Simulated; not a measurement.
With plane-wave PAW LDA, SrTiO3 in the cubic perovskite structure (Pm-3m) relaxes to a = 3.854 Å. Sr has 12 nearest neighbours from 2.73 Å (cuboctahedral); Ti has 6 nearest neighbours from 1.93 Å (octahedral). Against the elements it lies at -3371 meV/atom, with no fitted shifts.

It is gapped at this level: 1.85 eV (indirect). The valence maximum lies at R and the conduction minimum at Γ.

The bulk modulus is 202 GPa. The relaxed-ion elastic constants in GPa are C11 = 384, C12 = 111, C44 = 119. The elastic constants imply a Debye temperature near 712 K. Perturbation theory gives ε∞ = 6.30. Born charges are Sr +2.56, Ti +7.32, O -3.29 e. The phonon dispersion is unstable, down to 96i cm⁻¹. Without the LO–TO term the highest mode at Γ lies at 556 cm^-1.

Measured, for comparison: gap (eV) 3.59 [indirect; static lattice; as given in Anna Miglio, Véronique Brousseau-Couture, Emile Godbout et al., npj Computational Materials (2020), arXiv:2011.12765] against 1.85 (no spin–orbit coupling); a (Å) 3.890 [0 K or low temperature; 0 K; as given in D. I. Bilc, R. Orlando, R. Shaltaf et al., Physical Review B (2008), arXiv:0805.0753] against 3.854; ε∞ 5.20 [temperature not stated; as given in Aleksandr Pishtshev, Physica B Condensed Matter (2010), arXiv:1006.0353] against 6.30. The calculation is for a static lattice.

Symmetry was held in the LDA relaxation. No spin polarisation was allowed. The references are the lowest solids computed at this level, not always the standard phases (solids in place of the gases). Spin–orbit coupling is left out wherever it is not named.

Potentials: the later of the program's two PAW sets.
